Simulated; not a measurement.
System: chalcopyrite CdSnP₂. Method: LDA (PAW).

Numerical settings: plane-wave cutoff 520 eV, 8×8×8 k mesh, Fermi–Dirac smearing 0.01 eV, scalar-relativistic PAW data made under PBE.

Shape and atoms are relaxed at each volume.

The direct gap at Γ against volume; x = 100 ln(V/24.373 Å³). One gap is withheld.

```json
[
 {"V (Å³/atom)": "23.398", "x": "-4.08", "gap (eV)": "?"},
 {"V (Å³/atom)": "23.885", "x": "-2.02", "gap (eV)": "0.445"},
 {"V (Å³/atom)": "24.373", "x": "0.00", "gap (eV)": "0.354"},
 {"V (Å³/atom)": "24.860", "x": "1.98", "gap (eV)": "0.263"},
 {"V (Å³/atom)": "25.348", "x": "3.92", "gap (eV)": "0.176"}
]
```

Problem. Fit a straight line to the rows shown, give the volume deformation potential and predict the withheld gap.

Solution. Means of the 4 rows: x̄ = 0.970, ȳ = 0.3095 eV. Σ(x − x̄)(y − ȳ) = -0.8891 and Σ(x − x̄)² = 19.604, so the slope is -0.0454 eV per unit of x, and dE_g/d ln V = -4.5 eV. At x = -4.08: 0.3095 + (-0.0454) × (-4.08 − (0.970)) = 0.539 eV. The run gives 0.539 eV, 0.000 eV below the line.

Measured, for comparison: band gap 1.17 eV (temperature not stated, not corrected to a static lattice, direct or pseudo-direct at Γ; as tabulated in Ghosh et al. (2024), arXiv:2401.16805).

Spin–orbit coupling is not included.

Note: the relaxation could not lower the start's symmetry, so the cell can be a saddle point above a distorted one; the bulk modulus comes from volumes at which shape and atoms were relaxed.
